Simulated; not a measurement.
CHClOS (SMILES Cl.O=C=S), singlet: a relaxation.

Input (in.yaml):

```yaml
crystal:
  periodic: [false, false, false]
  atoms:
    - {symbol: Cl, position_ang: [-0.405084, -0.440730, -2.334298]}
    - {symbol: H, position_ang: [0.261208, 0.403463, -1.605502]}
    - {symbol: O, position_ang: [0.663085, 0.848732, 0.518071]}
    - {symbol: C, position_ang: [0.109015, 0.095531, 1.232474]}
    - {symbol: S, position_ang: [-0.628224, -0.906896, 2.189355]}
basis:
  gaussian: {orbitals: def2-TZVP}
hamiltonian: {xc: pbe0, dispersion: d4}
relax: {f_tol: 0.005, max_steps: 200}
```

Run by:

```bash
dft run in.yaml --threads 2 --pin off --events-out ev --progress --plain --max-ram 5222MiB
```

Output of the program:

```
Functional definition: PBE0
  name "PBE0"
  cite "Adamo & Barone, J. Chem. Phys. 110, 6158 (1999) doi:10.1063/1.478522"
  cite "Perdew, Burke & Ernzerhof, Phys. Rev. Lett. 77, 3865 (1996) doi:10.1103/PhysRevLett.77.3865"
  parent pbe
  parameter a = 0.25
  parameter kappa = 0.804
  parameter beta = 0.06672455060314922
  exchange = (1 - a)*pbe_x(kappa = kappa, mu = beta*pi^2/3) + a*exact_x
  correlation = pbe_c(beta = beta)
914 factors; their error is unknown
mean field evaluation 1: about -26446.1354 eV, gradient 4.2e1 eV
mean field evaluation 2: about -26431.7457 eV, gradient 9.2e1 eV
mean field evaluation 4: about -26449.3638 eV, gradient 6.0e0 eV
mean field evaluation 8: about -26449.5257 eV, gradient 2.2e-1 eV
mean field -26449.52572232 eV, -972.0021421627 hartree, gradient 6.0e-5 eV, S^2 0.000000; 0 other end points of the search recorded, 0 dependent functions left out
the calculation of the forces begins
reference -26449.52574652 eV, -972.0021430523 hartree; 24, 24 occupied and 118, 118 virtual orbitals, 914 factors
relax step   1: F+E_penalty+E_count = -26449.60409346 eV  Δ(F+E_penalty+E_count) = +0.000e0 eV  max|allowed force component| = 1.348e0 eV/Å  Δτ_max = 0.0000 Å  (27 SCF iters, accepted)
relax step   2: F+E_penalty+E_count = -26449.62631691 eV  Δ(F+E_penalty+E_count) = -2.222e-2 eV  max|allowed force component| = 6.525e-1 eV/Å  Δτ_max = 0.1946 Å  (32 SCF iters, accepted)
relax step   3: F+E_penalty+E_count = -26449.62399351 eV  Δ(F+E_penalty+E_count) = +2.323e-3 eV  max|allowed force component| = 6.831e-1 eV/Å  Δτ_max = 0.1286 Å  (31 SCF iters, rejected (line search))
relax step   4: F+E_penalty+E_count = -26449.63233865 eV  Δ(F+E_penalty+E_count) = -6.022e-3 eV  max|allowed force component| = 5.561e-1 eV/Å  Δτ_max = 0.0631 Å  (31 SCF iters, accepted)
relax step   5: F+E_penalty+E_count = -26449.64567211 eV  Δ(F+E_penalty+E_count) = -1.333e-2 eV  max|allowed force component| = 1.207e-1 eV/Å  Δτ_max = 0.0342 Å  (30 SCF iters, accepted)
relax step   6: F+E_penalty+E_count = -26449.64632493 eV  Δ(F+E_penalty+E_count) = -6.528e-4 eV  max|allowed force component| = 6.711e-2 eV/Å  Δτ_max = 0.0412 Å  (30 SCF iters, accepted)
relax step   7: F+E_penalty+E_count = -26449.64737671 eV  Δ(F+E_penalty+E_count) = -1.052e-3 eV  max|allowed force component| = 1.407e-1 eV/Å  Δτ_max = 0.1454 Å  (37 SCF iters, accepted)
relax step   8: F+E_penalty+E_count = -26449.64826943 eV  Δ(F+E_penalty+E_count) = -8.927e-4 eV  max|allowed force component| = 7.998e-2 eV/Å  Δτ_max = 0.0070 Å  (32 SCF iters, accepted)
relax step   9: F+E_penalty+E_count = -26449.64896434 eV  Δ(F+E_penalty+E_count) = -6.949e-4 eV  max|allowed force component| = 1.069e-1 eV/Å  Δτ_max = 0.0499 Å  (32 SCF iters, accepted)
relax step  10: F+E_penalty+E_count = -26449.64817368 eV  Δ(F+E_penalty+E_count) = +7.907e-4 eV  max|allowed force component| = 2.689e-1 eV/Å  Δτ_max = 0.1085 Å  (30 SCF iters, rejected (line search))
relax step  11: F+E_penalty+E_count = -26449.64950915 eV  Δ(F+E_penalty+E_count) = -5.448e-4 eV  max|allowed force component| = 3.370e-2 eV/Å  Δτ_max = 0.0312 Å  (30 SCF iters, accepted)
relax step  12: F+E_penalty+E_count = -26449.64966943 eV  Δ(F+E_penalty+E_count) = -1.603e-4 eV  max|allowed force component| = 1.630e-1 eV/Å  Δτ_max = 0.0976 Å  (31 SCF iters, accepted)
relax step  13: F+E_penalty+E_count = -26449.65035038 eV  Δ(F+E_penalty+E_count) = -6.810e-4 eV  max|allowed force component| = 4.008e-2 eV/Å  Δτ_max = 0.0115 Å  (33 SCF iters, accepted)
relax step  14: F+E_penalty+E_count = -26449.65068297 eV  Δ(F+E_penalty+E_count) = -3.326e-4 eV  max|allowed force component| = 3.595e-2 eV/Å  Δτ_max = 0.0412 Å  (30 SCF iters, accepted)
relax step  15: F+E_penalty+E_count = -26449.65057161 eV  Δ(F+E_penalty+E_count) = +1.114e-4 eV  max|allowed force component| = 2.062e-1 eV/Å  Δτ_max = 0.0914 Å  (30 SCF iters, rejected (line search))
relax step  16: F+E_penalty+E_count = -26449.65095738 eV  Δ(F+E_penalty+E_count) = -2.744e-4 eV  max|allowed force component| = 5.167e-2 eV/Å  Δτ_max = 0.0446 Å  (32 SCF iters, accepted)
relax step  17: F+E_penalty+E_count = -26449.65023847 eV  Δ(F+E_penalty+E_count) = +7.189e-4 eV  max|allowed force component| = 2.474e-1 eV/Å  Δτ_max = 0.0959 Å  (31 SCF iters, rejected (line search))
relax step  18: F+E_penalty+E_count = -26449.65112939 eV  Δ(F+E_penalty+E_count) = -1.720e-4 eV  max|allowed force component| = 3.576e-2 eV/Å  Δτ_max = 0.0359 Å  (30 SCF iters, accepted)
relax step  19: F+E_penalty+E_count = -26449.65118073 eV  Δ(F+E_penalty+E_count) = -5.134e-5 eV  max|allowed force component| = 6.977e-2 eV/Å  Δτ_max = 0.0487 Å  (30 SCF iters, accepted)
relax step  20: F+E_penalty+E_count = -26449.65128092 eV  Δ(F+E_penalty+E_count) = -1.002e-4 eV  max|allowed force component| = 2.916e-2 eV/Å  Δτ_max = 0.0038 Å  (32 SCF iters, accepted)
relax step  21: F+E_penalty+E_count = -26449.65128396 eV  Δ(F+E_penalty+E_count) = -3.042e-6 eV  max|allowed force component| = 2.504e-2 eV/Å  Δτ_max = 0.0006 Å  (20 SCF iters, accepted)
relax step  22: F+E_penalty+E_count = -26449.65130914 eV  Δ(F+E_penalty+E_count) = -2.517e-5 eV  max|allowed force component| = 1.381e-2 eV/Å  Δτ_max = 0.0055 Å  (33 SCF iters, accepted)
relax step  23: F+E_penalty+E_count = -26449.65135947 eV  Δ(F+E_penalty+E_count) = -5.033e-5 eV  max|allowed force component| = 1.160e-2 eV/Å  Δτ_max = 0.0221 Å  (31 SCF iters, accepted)
relax step  24: F+E_penalty+E_count = -26449.65138839 eV  Δ(F+E_penalty+E_count) = -2.893e-5 eV  max|allowed force component| = 3.441e-2 eV/Å  Δτ_max = 0.0396 Å  (31 SCF iters, accepted)
relax step  25: F+E_penalty+E_count = -26449.65141140 eV  Δ(F+E_penalty+E_count) = -2.301e-5 eV  max|allowed force component| = 1.375e-2 eV/Å  Δτ_max = 0.0017 Å  (23 SCF iters, accepted)
relax step  26: F+E_penalty+E_count = -26449.65141745 eV  Δ(F+E_penalty+E_count) = -6.048e-6 eV  max|allowed force component| = 8.156e-3 eV/Å  Δτ_max = 0.0024 Å  (32 SCF iters, accepted)
relax step  27: F+E_penalty+E_count = -26449.65142481 eV  Δ(F+E_penalty+E_count) = -7.356e-6 eV  max|allowed force component| = 1.927e-3 eV/Å  Δτ_max = 0.0125 Å  (31 SCF iters, accepted)
relax step  28: F+E_penalty+E_count = -26449.65142689 eV  Δ(F+E_penalty+E_count) = -2.083e-6 eV  max|allowed force component| = 6.350e-3 eV/Å  Δτ_max = 0.0153 Å  (30 SCF iters, accepted)
relax step  29: F+E_penalty+E_count = -26449.65142786 eV  Δ(F+E_penalty+E_count) = -9.658e-7 eV  max|allowed force component| = 2.387e-3 eV/Å  Δτ_max = 0.0024 Å  (32 SCF iters, accepted)
Total energy: -26449.65145395 eV, -972.0067627150 hartree
Atom 0 at    -0.143508    -0.075419    -2.935002 Å, force     0.000325     0.000410     0.001300 eV/Å
Atom 1 at     0.137545     0.246705    -1.726541 Å, force    -0.000344    -0.000456    -0.001408 eV/Å
Atom 2 at     0.370246     0.468056     0.437120 Å, force    -0.000460    -0.000658     0.002387 eV/Å
Atom 3 at     0.039221    -0.003875     1.438541 Å, force    -0.000392    -0.000513    -0.000272 eV/Å
Atom 4 at    -0.403504    -0.635367     2.785982 Å, force     0.000871     0.001217    -0.002007 eV/Å
Dipole moment:     0.000174    -0.019522     0.516757 e Å

[the SCF lines of later steps are left out]
```

The run took about 76 s on 2 CPU threads of an Arm Neoverse V1 (shared host).
